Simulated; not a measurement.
# Al₂O (quintet): correlated methods under varied settings

Aim: run Al₂O (quintet) at one geometry under a spread of methods and options, and see what each costs and gives.

Method: the settings change from run to run; program: unnamed code, Gaussian basis.

40 further runs of the same task are left out: 12 for a known fault of the program, 14 that didn't finish, 14 set aside as unsound or not needed.

## Step 1: The system

The geometry is a PBE0/def2-TZVP stationary point (not a proven minimum) of the parent state, kept for this charge and spin.

3 atoms, charge 0, spin multiplicity 5.

Atoms are counted from 1 here; the program's logs count them from 0.

Bond lengths: Al1–O2 1.699 Å, O2–Al3 1.699 Å. Angles: Al1–O2–Al3 180.0°.

## Step 2: CASSCF(6,6)/cc-pVDZ

in.yaml

```yaml
crystal:
  periodic: [false, false, false]
  atoms:
    - {symbol: Al, position_ang: [0.000000, 0.000000, 1.699100]}
    - {symbol: O, position_ang: [0.000000, 0.000000, 0.000000]}
    - {symbol: Al, position_ang: [0.000000, 0.000000, -1.699100]}
basis:
  gaussian: {orbitals: cc-pVDZ}
magnetization: {spin_polarized: false, initial_magnetization: 4}
hamiltonian: {pseudopotentials: {relativity: none}}
correlation: {active_space: {window: {electrons: 6, orbitals: 6}}}
accuracy: high
scf: {lower_state_search: off}
output: {forces: true}
```

Command:

```console
$ dft run in.yaml --threads 1 --pin off --events-out ev --progress --plain --max-ram 2393MiB
```

Log:

```text
Functional definition: HF
  name "HF"
  cite "Fock, Z. Phys. 61, 126 (1930) doi:10.1007/BF01340294"
  parent pbe
  exchange = exact_x
  correlation = 0
these checks for a lower state are left out or cut short: stability, starts, cluster_reference, orbital_swaps, neighbouring_geometries, increment
989 factors; integrals over basis functions are off by at most 3.4e-9 eV
mean field evaluation 1: about -15194.5741 eV, gradient 3.9e1 eV
mean field evaluation 2: about -15194.5869 eV, gradient 3.9e1 eV
mean field evaluation 4: about -15198.7616 eV, gradient 3.7e0 eV
mean field evaluation 8: about -15198.8443 eV, gradient 2.5e-2 eV
mean field evaluation 16: about -15200.7700 eV, gradient 2.7e0 eV
mean field -15201.02838077 eV, -558.6274893661 hartree, gradient 2.3e-8 eV, S^2 6.000000; 0 other end points of the search recorded, 0 dependent functions left out
reference -15201.02838077 eV, -558.6274893661 hartree; 19, 15 occupied and 31, 35 virtual orbitals, 989 factors
state -15201.45076093 eV, -558.6430115508 hartree
the calculation of the forces begins
WARN: the results are in doubt because the forces break the atoms' symmetry
Total energy: -15201.45076093 eV, -558.6430115508 hartree
Atom 0 at     0.000000     0.000000     1.699100 Å, force    -0.021408     0.001002     0.234956 eV/Å
Atom 1 at     0.000000     0.000000     0.000000 Å, force     0.042816    -0.002005     0.041002 eV/Å
Atom 2 at     0.000000     0.000000    -1.699100 Å, force    -0.021408     0.001002    -0.275958 eV/Å
Dipole moment:     0.003083    -0.000144     0.024429 e Å
In doubt: the forces break the atoms' symmetry
Checks for a lower state left out: stability, starts, cluster_reference, orbital_swaps, neighbouring_geometries, increment
```

Wall time 4.8 s (1 thread of Arm Neoverse V1, shared host).

From the report: 36 determinants; active occupations 1.98, 1.00, 1.00, 1.00, 1.00, 0.01. Mind the lines of doubt at the end of the log.

## Step 3: MP2 on ROHF/STO-3G

in.yaml

```yaml
crystal:
  periodic: [false, false, false]
  atoms:
    - {symbol: Al, position_ang: [0.000000, 0.000000, 1.699100]}
    - {symbol: O, position_ang: [0.000000, 0.000000, 0.000000]}
    - {symbol: Al, position_ang: [0.000000, 0.000000, -1.699100]}
basis:
  gaussian: {orbitals: STO-3G}
magnetization: {spin_polarized: false, initial_magnetization: 4}
correlation: {method: mp2, electrons: outside_noble_gas}
accuracy: high
```

The command is unchanged.

Log:

```text
Functional definition: HF
  name "HF"
  cite "Fock, Z. Phys. 61, 126 (1930) doi:10.1007/BF01340294"
  parent pbe
  exchange = exact_x
  correlation = 0
400 factors; integrals over basis functions are off by at most 2.1e-8 eV
mean field evaluation 1: about -15004.0093 eV, gradient 2.3e1 eV
mean field evaluation 2: about -15004.0521 eV, gradient 2.3e1 eV
mean field evaluation 4: about -15006.8951 eV, gradient 2.0e0 eV
mean field evaluation 8: about -15006.9680 eV, gradient 5.5e-2 eV
mean field evaluation 16: about -15007.7782 eV, gradient 2.6e0 eV
mean field evaluation 32: about -15006.9680 eV, gradient 2.2e-4 eV
mean field evaluation 64: about -15008.1674 eV, gradient 1.3e-8 eV
mean field evaluation 96: about -15006.4723 eV, gradient 2.9e0 eV
mean field evaluation 128: about -15008.4082 eV, gradient 1.4e-2 eV
mean field evaluation 160: about -15004.4638 eV, gradient 2.8e-8 eV
mean field evaluation 192: about -15008.3631 eV, gradient 5.9e-1 eV
mean field evaluation 224: about -15006.9032 eV, gradient 2.7e-1 eV
mean field evaluation 256: about -15006.8977 eV, gradient 7.1e-6 eV
mean field evaluation 288: about -15006.9680 eV, gradient 2.3e-2 eV
mean field -15008.40821597 eV, -551.5488288724 hartree, gradient 7.6e-8 eV, S^2 6.000000; 21 other end points of the search recorded, 0 dependent functions left out
mean field evaluation 320: about -15008.4763 eV, gradient 2.7e-3 eV
mean field evaluation 352: about -15006.6702 eV, gradient 2.5e0 eV
mean field evaluation 384: about -15004.5488 eV, gradient 1.2e0 eV
11 core orbitals not correlated: weight in the atoms' cores, before any rotation towards them, 1.000 or more for the frozen orbitals, at most 0.000 for the correlated occupied ones
reference -15008.40821597 eV, -551.5488288724 hartree; 8, 4 occupied and 4, 8 virtual orbitals, 400 factors
second order -1.81026980 eV of doubles, -0.02563646 eV of singles
Total energy: -15010.24412222 eV, -551.6162971827 hartree
```

It took 2.1 s on 1 thread of Arm Neoverse V1, shared host.

## Step 4: CCSD/cc-pVDZ

in.yaml

```yaml
crystal:
  periodic: [false, false, false]
  atoms:
    - {symbol: Al, position_ang: [0.000000, 0.000000, 1.699100]}
    - {symbol: O, position_ang: [0.000000, 0.000000, 0.000000]}
    - {symbol: Al, position_ang: [0.000000, 0.000000, -1.699100]}
basis:
  gaussian: {orbitals: cc-pVDZ}
magnetization: {spin_polarized: true, initial_magnetization: 4}
hamiltonian: {xc: {name: B3LYP}}
correlation: {method: ccsd, electrons: outside_noble_gas}
```

Launched as before.

Log:

```text
Functional definition: B3LYP
  name "B3LYP"
  cite "Stephens, Devlin, Chabalowski & Frisch, J. Phys. Chem. 98, 11623 (1994) doi:10.1021/j100096a001"
  cite "Becke, Phys. Rev. A 38, 3098 (1988) doi:10.1103/PhysRevA.38.3098"
  cite "Lee, Yang & Parr, Phys. Rev. B 37, 785 (1988) doi:10.1103/PhysRevB.37.785"
  cite "Vosko, Wilk & Nusair, Can. J. Phys. 58, 1200 (1980) doi:10.1139/p80-159"
  parameter a0 = 0.2
  parameter ax = 0.72
  parameter ac = 0.81
  exchange = (1 - a0 - ax)*slater_x + ax*b88_x + a0*exact_x
  correlation = (1 - ac)*vwn_rpa_c + ac*lyp_c
491 factors; integrals over basis functions are off by at most 5.1e-4 eV
mean field evaluation 1: about -15228.2946 eV, gradient 4.6e1 eV
mean field evaluation 2: about -15228.3355 eV, gradient 4.6e1 eV
mean field evaluation 4: about -15236.9251 eV, gradient 7.0e0 eV
mean field evaluation 8: about -15237.4030 eV, gradient 2.3e-1 eV
mean field evaluation 16: about -15237.4033 eV, gradient 6.3e-5 eV
mean field evaluation 32: about -15228.2946 eV, gradient 4.6e1 eV
mean field evaluation 64: about -15237.0576 eV, gradient 2.0e-3 eV
mean field evaluation 96: about -15237.6097 eV, gradient 6.1e-1 eV
mean field evaluation 128: about -15237.5749 eV, gradient 2.3e0 eV
mean field evaluation 160: about -15237.6295 eV, gradient 2.2e-1 eV
mean field evaluation 192: about -15237.6089 eV, gradient 1.5e0 eV
mean field -15237.63336316 eV, -559.9726976572 hartree, gradient 5.5e-6 eV, S^2 6.005285; 18 other end points of the search recorded, 0 dependent functions left out
11 core orbitals not correlated: weight in the atoms' cores, before any rotation towards them, 1.000 or more for the frozen orbitals, at most 0.000 for the correlated occupied ones
reference -15200.04315565 eV, -558.5912830109 hartree; 8, 4 occupied and 31, 35 virtual orbitals, 491 factors
second order -7.12060478 eV of doubles, -0.41904117 eV of singles
cycle   1  -6.86697894 eV  change    6.8e-1 eV  update   1.2e-1
cycle   2  -7.17372490 eV  change   -3.1e-1 eV  update   6.6e-2
cycle   3  -7.28366095 eV  change   -1.1e-1 eV  update   2.1e-2
cycle   4  -7.28572514 eV  change   -2.1e-3 eV  update   1.1e-2
cycle   5  -7.28897584 eV  change   -3.3e-3 eV  update   5.8e-3
cycle   6  -7.29017581 eV  change   -1.2e-3 eV  update   2.3e-3
cycle   7  -7.28998517 eV  change    1.9e-4 eV  update   1.2e-3
cycle   8  -7.29046135 eV  change   -4.8e-4 eV  update   8.3e-4
cycle   9  -7.29073114 eV  change   -2.7e-4 eV  update   6.7e-4
cycle  10  -7.29055309 eV  change    1.8e-4 eV  update   4.6e-4
cycle  11  -7.29103938 eV  change   -4.9e-4 eV  update   2.5e-4
cycle  12  -7.29080845 eV  change    2.3e-4 eV  update   1.1e-4
cycle  13  -7.29087173 eV  change   -6.3e-5 eV  update   4.6e-5
cycle  14  -7.29087840 eV  change   -6.7e-6 eV  update   1.4e-5
Total energy: -15207.33403406 eV, -558.8592178504 hartree
```

It took 23 s on 1 thread of Arm Neoverse V1, shared host.

From the report: ⟨S²⟩ of the determinant 6.005 (pure quintet: 6.00); correlation -7.2909 eV; T1 0.050; largest double amplitude 0.13. The orbitals are Kohn-Sham ones, so correlation energy and T1 don't compare with those on Hartree-Fock orbitals.

## Step 5: CCSD(T) on UHF/def2-mTZVP

Changes to in.yaml since step 4:

```diff
@@ -7,5 +7,6 @@
 basis:
-  gaussian: {orbitals: cc-pVDZ}
+  gaussian: {orbitals: def2-mTZVP}
 magnetization: {spin_polarized: true, initial_magnetization: 4}
-hamiltonian: {xc: {name: B3LYP}}
-correlation: {method: ccsd, electrons: outside_noble_gas}
+correlation: {method: ccsd_t, electrons: valence}
+scf: {lower_state_search: light}
+output: {forces: true}
```

Launched as before.

Log:

```text
Functional definition: HF
  name "HF"
  cite "Fock, Z. Phys. 61, 126 (1930) doi:10.1007/BF01340294"
  parent pbe
  exchange = exact_x
  correlation = 0
594 factors; integrals over basis functions are off by at most 6.4e-4 eV
mean field evaluation 1: about -15195.7775 eV, gradient 3.0e1 eV
mean field evaluation 2: about -15195.8201 eV, gradient 3.0e1 eV
mean field evaluation 4: about -15199.8043 eV, gradient 3.3e0 eV
mean field evaluation 8: about -15200.0166 eV, gradient 2.1e-1 eV
mean field evaluation 16: about -15200.0174 eV, gradient 5.1e-4 eV
mean field evaluation 32: about -15197.8074 eV, gradient 2.3e1 eV
mean field evaluation 64: about -15195.7775 eV, gradient 3.0e1 eV
mean field evaluation 96: about -15194.8325 eV, gradient 2.5e1 eV
mean field evaluation 128: about -15194.5195 eV, gradient 2.6e1 eV
mean field evaluation 160: about -15201.9456 eV, gradient 2.2e-1 eV
mean field evaluation 192: about -15201.9367 eV, gradient 2.2e-2 eV
mean field evaluation 224: about -15194.5534 eV, gradient 2.5e1 eV
mean field evaluation 256: about -15197.3421 eV, gradient 1.0e1 eV
mean field evaluation 288: about -15200.8799 eV, gradient 3.1e0 eV
mean field evaluation 320: about -15196.1007 eV, gradient 5.9e-1 eV
mean field evaluation 352: about -15193.2293 eV, gradient 2.6e1 eV
mean field evaluation 384: about -15198.4326 eV, gradient 2.8e-1 eV
mean field evaluation 416: about -15198.5565 eV, gradient 6.1e-1 eV
mean field evaluation 448: about -15201.6341 eV, gradient 3.5e0 eV
mean field evaluation 480: about -15198.5646 eV, gradient 1.7e-2 eV
mean field evaluation 512: about -15196.9761 eV, gradient 4.1e-4 eV
mean field evaluation 544: about -15196.8567 eV, gradient 4.0e-3 eV
mean field evaluation 576: about -15199.0848 eV, gradient 3.2e-1 eV
mean field evaluation 608: about -15198.4229 eV, gradient 4.0e0 eV
mean field evaluation 640: about -15196.0203 eV, gradient 1.0e1 eV
mean field evaluation 672: about -15201.9364 eV, gradient 1.1e-1 eV
mean field evaluation 704: about -15198.5649 eV, gradient 1.7e-3 eV
mean field evaluation 736: about -15198.5294 eV, gradient 2.4e1 eV
mean field evaluation 768: about -15197.7419 eV, gradient 5.5e-2 eV
mean field evaluation 800: about -15200.5227 eV, gradient 6.3e-2 eV
mean field evaluation 832: about -15197.3421 eV, gradient 3.1e-4 eV
mean field evaluation 864: about -15196.9749 eV, gradient 2.8e-1 eV
mean field evaluation 896: about -15196.8567 eV, gradient 1.7e-3 eV
mean field evaluation 928: about -15196.9077 eV, gradient 6.8e-1 eV
mean field evaluation 960: about -15196.1648 eV, gradient 3.1e-4 eV
mean field evaluation 992: about -15201.9266 eV, gradient 4.3e-1 eV
mean field evaluation 1024: about -15200.9919 eV, gradient 1.0e0 eV
mean field evaluation 1056: about -15197.3614 eV, gradient 1.6e1 eV
mean field evaluation 1088: about -15199.1296 eV, gradient 5.6e-3 eV
mean field evaluation 1120: about -15197.7276 eV, gradient 2.1e-1 eV
mean field evaluation 1152: about -15197.7332 eV, gradient 2.6e0 eV
mean field evaluation 1184: about -15196.9238 eV, gradient 4.5e-1 eV
mean field evaluation 1216: about -15196.7935 eV, gradient 3.2e-1 eV
mean field evaluation 1248: about -15201.9367 eV, gradient 6.9e-3 eV
mean field evaluation 1280: about -15198.5649 eV, gradient 5.5e-4 eV
mean field evaluation 1312: about -15200.5200 eV, gradient 2.5e-1 eV
mean field evaluation 1344: about -15200.0174 eV, gradient 2.0e-3 eV
mean field evaluation 1376: about -15199.1296 eV, gradient 4.8e-4 eV
mean field evaluation 1408: about -15201.0307 eV, gradient 1.2e-6 eV
mean field evaluation 1440: about -15198.5589 eV, gradient 1.6e-1 eV
mean field evaluation 1472: about -15198.0984 eV, gradient 2.5e0 eV
mean field evaluation 1504: about -15200.0067 eV, gradient 7.6e-1 eV
mean field evaluation 1536: about -15196.2734 eV, gradient 1.6e1 eV
mean field evaluation 1568: about -15196.9421 eV, gradient 8.9e-2 eV
mean field evaluation 1600: about -15196.6947 eV, gradient 3.4e0 eV
mean field evaluation 1632: about -15201.9152 eV, gradient 8.8e-1 eV
mean field evaluation 1664: about -15200.5038 eV, gradient 8.0e-1 eV
mean field evaluation 1696: about -15200.0120 eV, gradient 5.6e-1 eV
mean field evaluation 1728: about -15198.1888 eV, gradient 7.4e-4 eV
mean field evaluation 1760: about -15196.9148 eV, gradient 1.1e-1 eV
mean field evaluation 1792: about -15199.1296 eV, gradient 9.4e-4 eV
mean field evaluation 1824: about -15197.7040 eV, gradient 1.1e1 eV
mean field evaluation 1856: about -15196.0965 eV, gradient 4.7e-1 eV
mean field evaluation 1888: about -15196.0390 eV, gradient 1.6e-3 eV
mean field evaluation 1920: about -15198.1864 eV, gradient 4.8e-1 eV
mean field evaluation 1952: about -15198.6315 eV, gradient 6.3e-1 eV
mean field -15201.99403880 eV, -558.6629766444 hartree, gradient 5.0e-6 eV, S^2 6.003033; 20 other end points of the search recorded, 0 dependent functions left out
determinant -15201.99403880 eV, -558.6629766444 hartree, with singles and doubles -15208.77558820 eV, -558.9121939878 hartree
determinant -15201.93671975 eV, -558.6608702080 hartree, with singles and doubles -15208.66089329 eV, -558.9079790280 hartree
determinant -15201.03069229 eV, -558.6275743130 hartree, with singles and doubles -15208.65276435 eV, -558.9076802948 hartree
determinant -15200.52278977 eV, -558.6089092397 hartree, with singles and doubles -15208.26358444 eV, -558.8933781969 hartree
determinant -15200.01743409 eV, -558.5903377610 hartree, with singles and doubles -15207.78717453 eV, -558.8758704555 hartree
determinant -15199.12959489 eV, -558.5577102723 hartree, with singles and doubles -15206.60556357 eV, -558.8324470539 hartree
determinant -15198.71529085 eV, -558.5424848796 hartree, with singles and doubles -15206.16528063 eV, -558.8162669542 hartree
determinant -15198.56492785 eV, -558.5369591413 hartree, with singles and doubles -15205.15297253 eV, -558.7790653176 hartree
determinant -15198.18882868 eV, -558.5231377516 hartree, with singles and doubles -15204.76488612 eV, -558.7648034050 hartree
determinant -15201.99403880 eV, -558.6629766444 hartree, with singles and doubles -15208.79486784 eV, -558.9129025018 hartree
determinant -15201.93671975 eV, -558.6608702080 hartree, with singles and doubles -15208.67965187 eV, -558.9086683929 hartree
determinant -15201.03069229 eV, -558.6275743130 hartree, with singles and doubles -15208.66201690 eV, -558.9080203199 hartree
determinant -15201.99403880 eV, -558.6629766444 hartree, with singles and doubles -15208.80352102 eV, -558.9132205002 hartree
determinant -15201.93671975 eV, -558.6608702080 hartree, with singles and doubles -15208.68009893 eV, -558.9086848220 hartree
determinant -15201.03069229 eV, -558.6275743130 hartree, with singles and doubles -15208.66358965 eV, -558.9080781173 hartree
determinant -15200.52278977 eV, -558.6089092397 hartree, with singles and doubles -15208.30259883 eV, -558.8948119492 hartree
11 core orbitals not correlated: weight in the atoms' cores, before any rotation towards them, 1.000 or more for the frozen orbitals, at most 0.000 for the correlated occupied ones
reference -15201.99403880 eV, -558.6629766444 hartree; 8, 4 occupied and 49, 53 virtual orbitals, 594 factors
second order -6.70914074 eV of doubles, -0.00000000 eV of singles
cycle   1  -6.80948374 eV  change   -1.5e-6 eV  update   2.1e-6
cycle   2  -6.80948152 eV  change    2.2e-6 eV  update   1.2e-6
cycle   3  -6.80948101 eV  change    5.2e-7 eV  update   7.6e-7
cycle   4  -6.80948121 eV  change   -2.0e-7 eV  update   1.8e-7
cycle   5  -6.80948125 eV  change   -4.3e-8 eV  update   1.1e-7
cycle   6  -6.80948120 eV  change    5.2e-8 eV  update   6.8e-8
cycle   7  -6.80948117 eV  change    3.2e-8 eV  update   5.3e-8
perturbative correction -0.27381948 eV, -0.0100626804 hartree
the calculation of the forces begins
Total energy: -15209.07733945 eV, -558.9232831420 hartree
Atom 0 at     0.000000     0.000000     1.699100 Å, force    -0.000000    -0.000000     0.116232 eV/Å
Atom 1 at     0.000000     0.000000     0.000000 Å, force    -0.000000     0.000000     0.000000 eV/Å
Atom 2 at     0.000000     0.000000    -1.699100 Å, force     0.000000     0.000000    -0.116232 eV/Å
Dipole moment:    -0.000000    -0.000000     0.000000 e Å
```

Run time: 65 s. Hardware: 1 thread of Arm Neoverse V1, shared host; peak memory 0.29 GiB.

From the report: ⟨S²⟩ of the determinant 6.003 (pure quintet: 6.00); correlation -7.0833 eV; T1 0.033; largest double amplitude 0.09.

## Step 6: NEVPT2(8,7)/cc-pVDZ

in.yaml

```yaml
crystal:
  periodic: [false, false, false]
  atoms:
    - {symbol: Al, position_ang: [0.000000, 0.000000, 1.699100]}
    - {symbol: O, position_ang: [0.000000, 0.000000, 0.000000]}
    - {symbol: Al, position_ang: [0.000000, 0.000000, -1.699100]}
basis:
  gaussian: {orbitals: cc-pVDZ}
magnetization: {spin_polarized: false, initial_magnetization: 4}
correlation: {method: sc_nevpt2, electrons: valence, active_space: {window: {electrons: 8, orbitals: 7}}}
output: {forces: true}
```

Same command.

Log:

```text
Functional definition: HF
  name "HF"
  cite "Fock, Z. Phys. 61, 126 (1930) doi:10.1007/BF01340294"
  parent pbe
  exchange = exact_x
  correlation = 0
491 factors; integrals over basis functions are off by at most 5.1e-4 eV
mean field evaluation 1: about -15194.5805 eV, gradient 3.9e1 eV
mean field evaluation 2: about -15194.5888 eV, gradient 3.9e1 eV
mean field evaluation 4: about -15198.7621 eV, gradient 3.7e0 eV
mean field evaluation 8: about -15198.8439 eV, gradient 2.4e-2 eV
mean field evaluation 16: about -15200.7696 eV, gradient 2.7e0 eV
mean field evaluation 32: about -15198.8440 eV, gradient 2.9e-6 eV
mean field evaluation 64: about -15199.7075 eV, gradient 7.3e0 eV
mean field evaluation 96: about -15200.4260 eV, gradient 2.5e0 eV
mean field evaluation 128: about -15196.9698 eV, gradient 4.0e-1 eV
mean field evaluation 160: about -15198.4636 eV, gradient 1.1e-1 eV
mean field evaluation 192: about -15200.9913 eV, gradient 1.5e0 eV
mean field evaluation 224: about -15200.9587 eV, gradient 1.6e-1 eV
mean field evaluation 256: about -15201.0281 eV, gradient 1.8e-6 eV
mean field -15201.02814245 eV, -558.6274806082 hartree, gradient 1.8e-6 eV, S^2 6.000000; 20 other end points of the search recorded, 0 dependent functions left out
reference -15200.95760479 eV, -558.6248883969 hartree; 19, 15 occupied and 31, 35 virtual orbitals, 491 factors
state -15201.50254667 eV, -558.6449146416 hartree
state -15201.50254667 eV, -558.6449146416 hartree; corrected -15207.05009668 eV, -558.8487833443 hartree
the calculation of the forces begins
WARN: the results are in doubt because the forces break the atoms' symmetry
Total energy: -15207.05009668 eV, -558.8487833443 hartree
Atom 0 at     0.000000     0.000000     1.699100 Å, force    -0.004806     0.007379     0.939955 eV/Å
Atom 1 at     0.000000     0.000000     0.000000 Å, force     0.009612    -0.014758    -0.025606 eV/Å
Atom 2 at     0.000000     0.000000    -1.699100 Å, force    -0.004806     0.007379    -0.914349 eV/Å
Dipole moment:    -0.000211     0.000324     0.017222 e Å
In doubt: the forces break the atoms' symmetry
```

Run time: 48 s. Hardware: 1 thread of Arm Neoverse V1, shared host.

From the report: 147 determinants; active occupations 2.00, 1.98, 1.00, 1.00, 1.00, 1.00, 0.02. The program marks this result as in doubt; its last lines say why.

(Continued in part 2 of 2.)
